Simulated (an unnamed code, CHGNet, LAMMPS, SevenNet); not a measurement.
Zinc-blende ZnTe, elastic constant C12

Reference value: 40.7 GPa (measured, temperature not stated, not corrected to a static lattice; as tabulated in Oses et al. (2018), arXiv:1811.08464).

```csv
level (code),value (GPa),cell (Å³/atom),difference (%)
Stillinger–Weber CdTeZnSeHgS0.sw (LAMMPS),40.1,28.39,-1.5
CHGNet 0.3.0,55.9,29.67,+37
SevenNet-0,36.2,29.56,-11.1
LDA (unnamed code),44.2,26.93,+8.6
PBE (unnamed code),33.4,29.49,-17.9
PBEsol (unnamed code),39.9,27.90,-2.0
r²SCAN (unnamed code),38.8,28.56,-4.7
HSE06 (unnamed code),36.9,29.01,-9.3
PBE0 (unnamed code),37.6,28.92,-7.6
```

Leaving aside Stillinger–Weber CdTeZnSeHgS0.sw (doubt noted below): The reference's temperature isn't stated, so close values are not ranked against it. Off by more than 25 %, or 35 % on the side where a correction would as a rule narrow the miss (bounds picked here): CHGNet 0.3.0 (+37 %).

The reference isn't brought to a static lattice, while the calculations are for one, so the differences are not the levels' errors alone.  Stillinger–Weber CdTeZnSeHgS0.sw: the potential file covers more elements than this solid holds. Each level is taken at its own relaxed cell. Cutoffs and k meshes differ between the levels. The unnamed code's density-functional and Hartree–Fock values are scalar-relativistic unless marked +SOC, with PAW data made under PBE.

Empirical potentials (Stillinger–Weber CdTeZnSeHgS0.sw) are fitted to chosen data: where that held the value shown, agreement is built in, and what lay outside the fit can be far off. Machine-learned potentials (CHGNet 0.3.0, SevenNet-0) are trained on DFT data: a solid inside that data is no test of them.

Differences are worked out from the printed values.

The unnamed code is an electronic-structure program.
